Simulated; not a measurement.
# AlH₃+ (doublet): wave-function methods side by side at distance Al1–H3 = 3.411 Å, cc-pVDZ

How much of the correlation energy of AlH₃+ (doublet) does each wave-function method recover here?

Computed with an electronic-structure code, Gaussian basis. Level: cc-pVDZ, core rule «outside noble gas», up to 5 orbitals frozen.

The runs, in order: UHF; CCSD(T) on ROHF; CCSD(T) on UHF; BCCD(T) on ROHF; CISD; CCSDT(Q) on ROHF; CCSDT(Q) on UHF; CASSCF and MRCISD+Q, 3 electrons in 3 orbitals; CASSCF and NEVPT2, 3 electrons in 3 orbitals; Full CI.

39 further runs of the same task are left out: 20 for a known fault of the program, 14 that didn't finish, 5 set aside as unsound or not needed.

## 1. What is computed

The geometry derives from a PBE0/def2-TZVP stationary point (not a proven minimum). One bond is set to the value named and the two fragments are kept rigid.

4 atoms, charge 1, spin multiplicity 2.

Atoms are counted from 1 here; the program's logs count them from 0.

Bond lengths: Al1–H2 1.560 Å.

In the tables R marks a restricted open-shell determinant and U an unrestricted one; 'pair' is the active space of 3 electrons in 3 orbitals; energies count from the table's Hartree-Fock row.

## 2. UHF

The input, in.yaml:

```yaml
crystal:
  periodic: [false, false, false]
  atoms:
    - {symbol: Al, position_ang: [0.000000, 0.050408, -0.061800]}
    - {symbol: H, position_ang: [0.000000, 0.219450, -1.612998]}
    - {symbol: H, position_ang: [0.000000, 0.419937, 3.329124]}
    - {symbol: H, position_ang: [0.000000, -1.988764, -0.061800]}
basis:
  gaussian: {orbitals: cc-pVDZ}
total_charge: 1
magnetization: {spin_polarized: true, initial_magnetization: 1}
hamiltonian: {xc: hf}
output: {orbitals: {seedname: orbitals}}
```

Run with:

```console
$ dft run in.yaml --threads 1 --pin off --events-out ev --progress --plain --max-ram 2393MiB
```

The log of the run:

```text
Functional definition: HF
  name "HF"
  cite "Fock, Z. Phys. 61, 126 (1930) doi:10.1007/BF01340294"
  parent pbe
  exchange = exact_x
  correlation = 0
308 factors; integrals over basis functions are off by at most 1.6e-3 eV
mean field evaluation 1: about -6614.8246 eV, gradient 8.6e0 eV
mean field evaluation 2: about -6614.8247 eV, gradient 8.6e0 eV
mean field evaluation 4: about -6617.1501 eV, gradient 1.5e0 eV
mean field evaluation 8: about -6617.2187 eV, gradient 1.6e-1 eV
mean field evaluation 16: about -6616.2328 eV, gradient 8.3e0 eV
mean field evaluation 32: about -6617.7401 eV, gradient 6.6e-3 eV
mean field evaluation 64: about -6616.7484 eV, gradient 3.4e0 eV
mean field -6617.81601507 eV, -243.2002528369 hartree, gradient 2.2e-5 eV, S^2 1.485351; 6 other end points of the search recorded, 0 dependent functions left out
reference -6617.81601507 eV, -243.2002528369 hartree; 8, 7 occupied and 25, 26 virtual orbitals, 308 factors
Total energy: -6617.81601507 eV, -243.2002528369 hartree
```

Wall time 0.33 s (1 thread of Arm Neoverse V1, shared host).

From the report: ⟨S²⟩ of the determinant 1.485 (pure doublet: 0.75). The determinant is far from a pure spin state, so its energy mixes those of several spin states (harmless only where they are near-degenerate, as at dissociation).

## 3. CCSD(T) on ROHF

Changes to in.yaml since step 2:

```diff
@@ -10,4 +10,3 @@
 total_charge: 1
-magnetization: {spin_polarized: true, initial_magnetization: 1}
-hamiltonian: {xc: hf}
-output: {orbitals: {seedname: orbitals}}
+magnetization: {spin_polarized: false, initial_magnetization: 1}
+correlation: {method: ccsd_t, electrons: outside_noble_gas}
```

Launched as before.

The log of the run, shortened:

```text
Functional definition: HF
  name "HF"
  cite "Fock, Z. Phys. 61, 126 (1930) doi:10.1007/BF01340294"
  parent pbe
[...]
308 factors; integrals over basis functions are off by at most 1.6e-3 eV
[...]
mean field -6617.21878749 eV, -243.1783051284 hartree, gradient 1.7e-6 eV, S^2 0.750000; 1 other end points of the search recorded, 0 dependent functions left out
[...]
determinant -6617.21878749 eV, -243.1783051284 hartree, with singles and doubles -6619.59035127 eV, -243.2654584895 hartree
determinant -6616.54395651 eV, -243.1535055473 hartree, with singles and doubles -6619.59694416 eV, -243.2657007739 hartree
determinant -6616.54395651 eV, -243.1535055473 hartree, with singles and doubles -6619.57423931 eV, -243.2648663861 hartree
determinant -6617.21878749 eV, -243.1783051284 hartree, with singles and doubles -6619.57439274 eV, -243.2648720245 hartree
unrestricted determinant -6617.81601507 eV, -243.2002528369 hartree, S^2 1.4854
5 core orbitals not correlated: weight in the atoms' cores, before any rotation towards them, 1.000 or more for the frozen orbitals, at most 0.000 for the correlated occupied ones
reference -6617.21878749 eV, -243.1783051284 hartree; 3, 2 occupied and 25, 26 virtual orbitals, 308 factors
second order -1.60707179 eV of doubles, -0.00029458 eV of singles
cycle   1  -2.35560332 eV  change    1.9e-6 eV  update   3.0e-6
cycle   2  -2.35560060 eV  change    2.7e-6 eV  update   2.2e-6
perturbative correction -0.04775447 eV, -0.0017549444 hartree
Total energy: -6619.62214256 eV, -243.2666267980 hartree
```

Wall time 1.1 s (1 thread of Arm Neoverse V1, shared host).

From the report: correlation -2.4034 eV; T1 0.040; largest double amplitude 0.17.

## 4. CCSD(T) on UHF

Changes to in.yaml since step 3:

```diff
@@ -10,3 +10,3 @@
 total_charge: 1
-magnetization: {spin_polarized: false, initial_magnetization: 1}
+magnetization: {spin_polarized: true, initial_magnetization: 1}
 correlation: {method: ccsd_t, electrons: outside_noble_gas}
```

The command is unchanged.

The log of the run, shortened:

```text
Functional definition: HF
  name "HF"
  cite "Fock, Z. Phys. 61, 126 (1930) doi:10.1007/BF01340294"
  parent pbe
[...]
308 factors; integrals over basis functions are off by at most 1.6e-3 eV
[...]
mean field -6617.81601507 eV, -243.2002528369 hartree, gradient 8.6e-6 eV, S^2 1.485352; 15 other end points of the search recorded, 0 dependent functions left out
determinant -6617.81601507 eV, -243.2002528369 hartree, with singles and doubles -6619.42854686 eV, -243.2595122872 hartree
determinant -6617.74009658 eV, -243.1974628841 hartree, with singles and doubles -6619.38719611 eV, -243.2579926753 hartree
determinant -6617.36475097 eV, -243.1836691870 hartree, with singles and doubles -6618.60249222 eV, -243.2291553391 hartree
determinant -6615.97018841 eV, -243.1324199584 hartree, with singles and doubles -6617.89071683 eV, -243.2029980762 hartree
[...]
determinant -6617.74009658 eV, -243.1974628841 hartree, with singles and doubles -6619.52736297 eV, -243.2631437124 hartree
determinant -6617.21849452 eV, -243.1782943619 hartree, with singles and doubles -6619.59378826 eV, -243.2655847966 hartree
determinant -6614.99789848 eV, -243.0966889626 hartree, with singles and doubles -6618.49493542 eV, -243.2252026998 hartree
5 core orbitals not correlated: weight in the atoms' cores, before any rotation towards them, 1.000 or more for the frozen orbitals, at most 0.000 for the correlated occupied ones
reference -6617.81601507 eV, -243.2002528369 hartree; 3, 2 occupied and 25, 26 virtual orbitals, 308 factors
second order -0.96513424 eV of doubles, -0.00000000 eV of singles
cycle   1  -1.72322421 eV  change    3.4e-7 eV  update   4.5e-6
[...]
cycle   8  -1.72320760 eV  change    1.9e-6 eV  update   4.3e-7
perturbative correction -0.05377567 eV, -0.0019762195 hartree
Total energy: -6619.59299834 eV, -243.2655557677 hartree
```

Wall time 1.6 s (1 thread of Arm Neoverse V1, shared host).

From the report: ⟨S²⟩ of the determinant 1.485 (pure doublet: 0.75); correlation -1.7770 eV; T1 0.137; largest double amplitude 0.16. The determinant is far from a pure spin state, so its energy mixes those of several spin states (harmless only where they are near-degenerate, as at dissociation).

## 5. BCCD(T) on ROHF

Changes to in.yaml since step 4:

```diff
@@ -10,3 +10,3 @@
 total_charge: 1
-magnetization: {spin_polarized: true, initial_magnetization: 1}
-correlation: {method: ccsd_t, electrons: outside_noble_gas}
+magnetization: {spin_polarized: false, initial_magnetization: 1}
+correlation: {method: bccd_t, electrons: outside_noble_gas}
```

Launched as before.

The log of the run, shortened:

```text
Functional definition: HF
  name "HF"
  cite "Fock, Z. Phys. 61, 126 (1930) doi:10.1007/BF01340294"
  parent pbe
[...]
308 factors; integrals over basis functions are off by at most 1.6e-3 eV
[...]
mean field -6617.21878749 eV, -243.1783051284 hartree, gradient 1.7e-6 eV, S^2 0.750000; 1 other end points of the search recorded, 0 dependent functions left out
[...]
determinant -6617.21878749 eV, -243.1783051284 hartree, with singles and doubles -6619.59035127 eV, -243.2654584895 hartree
determinant -6616.54395651 eV, -243.1535055473 hartree, with singles and doubles -6619.59694416 eV, -243.2657007739 hartree
determinant -6616.54395651 eV, -243.1535055473 hartree, with singles and doubles -6619.57423931 eV, -243.2648663861 hartree
determinant -6617.21878749 eV, -243.1783051284 hartree, with singles and doubles -6619.57439274 eV, -243.2648720245 hartree
unrestricted determinant -6617.81601507 eV, -243.2002528369 hartree, S^2 1.4854
5 core orbitals not correlated: weight in the atoms' cores, before any rotation towards them, 1.000 or more for the frozen orbitals, at most 0.000 for the correlated occupied ones
reference -6617.21878749 eV, -243.1783051284 hartree; 3, 2 occupied and 25, 26 virtual orbitals, 308 factors
second order -1.60707179 eV of doubles, -0.00029458 eV of singles
cycle   1  -2.35739225 eV  change   -1.8e-3 eV  update   1.8e-2
[...]
cycle  16  -2.35209294 eV  change    2.4e-7 eV  update   5.3e-6
perturbative correction -0.04948760 eV, -0.0018186357 hartree
Total energy: -6619.62036803 eV, -243.2665615854 hartree
```

It took 1.3 s on 1 thread of Arm Neoverse V1, shared host.

From the report: correlation -2.4016 eV; largest double amplitude 0.17.

## 6. CISD

Changes to in.yaml since step 5:

```diff
@@ -11,2 +11,2 @@
 magnetization: {spin_polarized: false, initial_magnetization: 1}
-correlation: {method: bccd_t, electrons: outside_noble_gas}
+correlation: {active_space: {ras: {orbitals: [2, 1, 25], electrons: 5, max_holes: 2, max_particles: 2}, fixed_orbitals: true}}
```

Same command.

The log of the run:

```text
Functional definition: HF
  name "HF"
  cite "Fock, Z. Phys. 61, 126 (1930) doi:10.1007/BF01340294"
  parent pbe
  exchange = exact_x
  correlation = 0
308 factors; integrals over basis functions are off by at most 1.6e-3 eV
mean field evaluation 1: about -6614.5159 eV, gradient 1.0e1 eV
mean field evaluation 2: about -6614.5159 eV, gradient 1.0e1 eV
mean field evaluation 4: about -6617.0383 eV, gradient 3.0e0 eV
mean field evaluation 8: about -6617.2175 eV, gradient 2.7e-1 eV
mean field evaluation 16: about -6617.2192 eV, gradient 9.0e-2 eV
mean field -6617.21878749 eV, -243.1783051284 hartree, gradient 1.7e-6 eV, S^2 0.750000; 1 other end points of the search recorded, 0 dependent functions left out
reference -6617.21878749 eV, -243.1783051284 hartree; 8, 7 occupied and 25, 26 virtual orbitals, 308 factors
state -6619.49004944 eV, -243.2617724655 hartree
Total energy: -6619.49004944 eV, -243.2617724655 hartree
```

Wall time 0.39 s (1 thread of Arm Neoverse V1, shared host).

From the report: 4,222 determinants.

## 7. CCSDT(Q) on ROHF

Changes to in.yaml since step 6:

```diff
@@ -11,2 +11,2 @@
 magnetization: {spin_polarized: false, initial_magnetization: 1}
-correlation: {active_space: {ras: {orbitals: [2, 1, 25], electrons: 5, max_holes: 2, max_particles: 2}, fixed_orbitals: true}}
+correlation: {method: ccsdt_q, electrons: outside_noble_gas}
```

Same command.

The log of the run, shortened:

```text
Functional definition: HF
  name "HF"
  cite "Fock, Z. Phys. 61, 126 (1930) doi:10.1007/BF01340294"
  parent pbe
[...]
583 factors; integrals over basis functions are off by at most 2.4e-7 eV
[...]
mean field -6617.21879584 eV, -243.1783054350 hartree, gradient 1.7e-6 eV, S^2 0.750000; 1 other end points of the search recorded, 0 dependent functions left out
[...]
determinant -6617.21879584 eV, -243.1783054350 hartree, with singles and doubles -6619.59038145 eV, -243.2654595987 hartree
determinant -6616.54396539 eV, -243.1535058735 hartree, with singles and doubles -6619.59697201 eV, -243.2657017975 hartree
determinant -6616.54396539 eV, -243.1535058735 hartree, with singles and doubles -6619.57425767 eV, -243.2648670608 hartree
determinant -6617.21879584 eV, -243.1783054350 hartree, with singles and doubles -6619.57441108 eV, -243.2648726986 hartree
unrestricted determinant -6617.81603127 eV, -243.2002534325 hartree, S^2 1.4854
5 core orbitals not correlated: weight in the atoms' cores, before any rotation towards them, 1.000 or more for the frozen orbitals, at most 0.000 for the correlated occupied ones
reference -6617.21879584 eV, -243.1783054350 hartree; 3, 2 occupied and 25, 26 virtual orbitals, 583 factors
second order -1.60713144 eV of doubles, -0.00029456 eV of singles
cycle   1  -2.01652471 eV  change   -4.1e-1 eV  update   7.8e-2
[...]
cycle  31  -2.42148658 eV  change   -5.9e-8 eV  update   3.4e-7
perturbative correction -0.00070503 eV, -0.0000259094 hartree
Total energy: -6619.64098745 eV, -243.2673193348 hartree
```

Wall time 5.5 s (1 thread of Arm Neoverse V1, shared host).

From the report: correlation -2.4222 eV; T1 0.042; largest double amplitude 0.19.

[end of part 1 of 2]
